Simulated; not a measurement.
# In2O3, first-principles data

In2O3:
```xyz
10
Lattice="2.7562 1.5913 4.8455 -2.7562 1.5913 4.8455 0.0000 -3.1826 4.8455" Properties=species:S:1:pos:R:3 pbc="T T T"
In     0.0000     0.0000     2.0721
In     0.0000     0.0000    12.4644
In     0.0000     0.0000     5.1962
In     0.0000     0.0000     9.3404
O      0.8154    -1.7702     8.4797
O     -0.8154     1.7702     6.0569
O      1.1253     1.5913     8.4797
O     -1.1253    -1.5913     6.0569
O     -1.9408     0.1789     8.4797
O      1.9408    -0.1789     6.0569
```

Space group R-3c (No. 167), corundum; conventional cell a = b = 5.5124 Å, c = 14.5366 Å, α = β = 90.00°, γ = 120.00°.

Method: PBEsol (plane waves, PAW). The cell and atoms are relaxed at this level. Other levels are named where they apply.

**Cell and energy**

```
Item                                                          Result
-----------------------------------------------------  -------------
Volume per atom                                             12.75 Å³
Density                                                   7.23 g/cm³
Formation energy from the elements (no fitted shifts)  -1.59 eV/atom
```

**Electronic structure**

```
Quantity                                                                                                                              Result
------------------------------------------------  ------------------------------------------------------------------------------------------
Band gap                                                                                                                  1.11 eV (indirect)
Valence-band maximum                              off the standard path, at k = (0.021, 0.031, 0.323) in fractions of the reciprocal vectors
Conduction-band minimum                                                                                                                 at Γ
Smallest direct gap on the standard path                                                                                             1.17 eV
Electron effective mass                                                                                                  0.15 mₑ (isotropic)
Electron effective mass with spin–orbit coupling                                                                         0.15 mₑ (isotropic)
HSE06 gap on the PBEsol cell                                                                                                         2.73 eV
Gap with spin–orbit coupling                                                                                                         1.11 eV
```

**Mechanics**

```
Property                                                                                                  Value
--------------------------------------------  -----------------------------------------------------------------
Bulk modulus (Birch–Murnaghan fit)                                                                      161 GPa
Pressure derivative B′                                                                                      4.0
Elastic constants (relaxed ions, GPa)         C11 = 282, C12 = 150, C13 = 113, C14 = 7.5, C33 = 209, C44 = 60.5
Mechanical stability                                                     stable (all eigenvalues of C positive)
Hill bulk and shear moduli                                                                     166 and 63.1 GPa
Young's modulus                                                                                         168 GPa
Poisson's ratio                                                                                            0.33
Debye temperature from the elastic constants                                                              422 K
```

**Dielectric response**

```
Property                                                                      Value
--------------------------------------------------------  -------------------------
Electronic dielectric constant ε∞ (DFPT)                  5.24 (xx = yy), 4.98 (zz)
Static dielectric constant ε0 (ions relaxed, cell fixed)  12.2 (xx = yy), 15.2 (zz)
Born charges (a third of the trace)                             In +3.36, O -2.24 e
```

**Phonons**

```
Property                                                             Value
--------------------------------------------------  ----------------------
Highest zone-centre frequency (without LO–TO term)                589 cm⁻¹
Zone-centre stability                               no imaginary mode at Γ
```

Measured values beside these (the calculation is for a static lattice, so differences also hold thermal and zero-point effects unless the basis says static lattice):

| quantity | measured | PBEsol | basis and source |
|---|---|---|---|
| gap (eV) | 3.02 | 1.11 (1.11 with spin–orbit coupling); HSE06 2.73 | optical gap; temperature not stated; as given in Jiangang He, Cesare Franchini, Journal of Physics Condensed Matter (2017), arXiv:1706.08159 |

The first step of the workflow began from a Materials Project structure, measured or hypothetical; the Crystallography Open Database files this formula in space group No. 167, but the cells were not matched. It is not the phase usual at ambient conditions (space group No. 206). The cell was relaxed with PBEsol under the symmetry of its start. The references are the lowest solids computed at this level, not always the standard phases (solids in place of the gases). Scalar-relativistic: spin–orbit coupling is off unless named, which matters more the heavier the elements.

Potentials: the later of the program's two PAW sets.
